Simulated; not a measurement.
## Property card for AlCo

AlCo:
```
AlCo
1.0
    2.79377     0.00000     0.00000
    0.00000     2.79377     0.00000
    0.00000     0.00000     2.79377
Al Co
1 1
Direct
  0.00000   0.00000   0.00000
  0.50000   0.50000   0.50000
```

Space group Pm-3m (No. 221), CsCl type; conventional cell a = b = c = 2.7938 Å, α = β = γ = 90.00°.

Method: the unnamed program at the LDA level (PAW). Structure relaxed to zero pressure with the same functional. Other levels are named where they apply.

Cell and energy:

```yaml
volume_per_atom: 10.90 Å³
density: 6.54 g/cm³
Formation energy from the elements (no fitted shifts): -0.68 eV/atom
```

Electronic structure:

```yaml
electronic_character: metallic (no gap)
Density of states at the Fermi level: 0.31 states/eV per atom (mean over ±0.08 eV)
```

Mechanics:

```yaml
Bulk modulus (Birch–Murnaghan fit): 208 GPa
Pressure derivative B′: 4.3
Elastic constants (relaxed ions, GPa): C11 = 326, C12 = 148, C44 = 158
mechanical_stability: stable (all eigenvalues of C positive)
hill_bulk_and_shear_moduli: 208 and 125 GPa
Young's modulus: 313 GPa
Poisson's ratio: 0.25
debye_temperature_from_the_elastic_constants: 653 K
```

Phonons:

```yaml
highest_zone_centre_frequency: 346 cm⁻¹
zone_centre_stability: no imaginary mode at Γ
```

Measured values beside these (the calculation is for a static lattice, so differences also hold thermal and zero-point effects unless the basis says static lattice):

```tsv
quantity	measured	LDA	basis and source
a (Å)	2.861	2.794	room temperature; as given in arXiv:1910.09660
B₀ (GPa)	162	208	room temperature; as given in arXiv:1910.09660
ΔH_f (eV/atom)	-0.54	-0.68	room temperature; 298 K; as given in Amanda Wang, Ryan Kingsbury, Matthew McDermott et al., Scientific Reports (2021), doi:10.1038/s41598-021-94550-5
```

The LDA relaxation kept the symmetry of its start. No spin polarisation was allowed. As this level gives no gap, shear constants depend on the k-mesh and smearing (Fermi–Dirac, 0.1 eV here). As this level gives no gap, phonon frequencies hold no LO–TO term and depend on the k-mesh and smearing (Fermi–Dirac, 0.1 eV here). The references are the lowest solids computed at this level, not always the standard phases.

Potentials: the later of the program's two PAW sets.
